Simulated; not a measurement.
Problem. InAgTe2 (chalcopyrite, I-42d) is relaxed with LDA in a plane-wave PAW code. What lattice parameters of the conventional cell result?

Solution. a = 6.353 Å, c = 12.638 Å.

Problem. Give the free coordinates with the occupied sites.

Solution. In one choice of origin and axes:

| atom | site | symmetry | x | y | z |
|---|---|---|---|---|---|
| In | 4b | -4.. | 0.0000 | 0.0000 | 0.5000 |
| Te | 8d | .2. | 0.2398 | 0.2500 | 0.1250 |
| Ag | 4a | -4.. | 0.0000 | 0.0000 | 0.0000 |

Problem. Is it a metal or does it have a gap at this level?

Solution. No gap at this level.

Measured, for comparison: gap (eV) 1.04 [direct or pseudo-direct at Γ; temperature not stated; as given in Arghya Ghosh, Subrata Jana, Dimple Rani et al., Physical review. B. (2024), arXiv:2401.16805] against 0.00 (no spin–orbit coupling). The calculation is for a static lattice.

The cell was relaxed with LDA under the symmetry of its start; of distortions, only those at the zone centre were tested. The run is not spin-polarised. Spin–orbit coupling is left out wherever it is not named.

Potentials: the later of the program's two PAW sets.
